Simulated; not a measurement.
**CS (carbon monosulfide): CCSDT/ANO-RCC-VDZ (sfX2C)**

Wanted: a structure relaxation of CS (carbon monosulfide). 

Program for the calculation: unnamed code.

7 further runs of the same task are left out: 7 set aside as unsound or not needed.

### 1 The system as given

CS: 2 atoms, total charge 0, spin state singlet. SMILES: `[C-]#[S+]`. The bond length is the measured one. The run starts from this shape.

Bond lengths: C1–S2 1.535 Å.

### 2 A structure relaxation at CCSDT/ANO-RCC-VDZ (sfX2C)

The input, run.yaml:

```yaml
crystal:
  periodic: [false, false, false]
  atoms:
    - symbol: C
      position_ang: [0.000000, 0.000000, 0.000000]
    - symbol: S
      position_ang: [0.000000, 0.000000, 1.534941]
basis:
  gaussian: {orbitals: ANO-RCC-VDZ.json}
correlation: {method: ccsdt, electrons: outside_noble_gas}
relax: {}
```

The basis set ANO-RCC-VDZ is read from a file made from the Basis Set Exchange's data (not shown).

The run is started by

```
$ dft run run.yaml --threads 1 --pin off --max-ram 2610MiB --events-out events.jsonl --progress --plain --runs-dir runs
```

**Question.** What will come out? Wanted: total energy at the end; dipole moment; correlation energy; bond length; T1 diagnostic.

**Answer.** As computed:

At CCSDT/ANO-RCC-VDZ (sfX2C), 6 core orbitals frozen:

```
                                   quantity          value
                    total energy at the end  -436.54474 Eh
         dipole moment (correlated density)         1.43 D
correlation energy (6 core orbitals frozen)     -172.4 mEh
                                bond length        1.623 Å
                              T1 diagnostic          0.033
```

At the final geometry: Bond lengths: C1–S2 1.623 Å. The T1 diagnostic of 0.033 is above the customary mark for such species, so a single reference may not serve. The optimisation took 4 steps and changed the energy by -0.169 eV. The measured bond length is 1.535 Å (Huber and Herzberg, Constants of Diatomic Molecules); the computed value is 0.088 Å (6 %) too high.

**Sources of the measured values.**

Huber and Herzberg, Constants of Diatomic Molecules quotes, for the gas: bond length 1.53494 Å.

Timing: the run behind this (2 atoms in its input) took 28 s (wall time) on one thread of Intel Xeon Platinum 8488C (Sapphire Rapids). The host was shared with other jobs. The program was a development build.
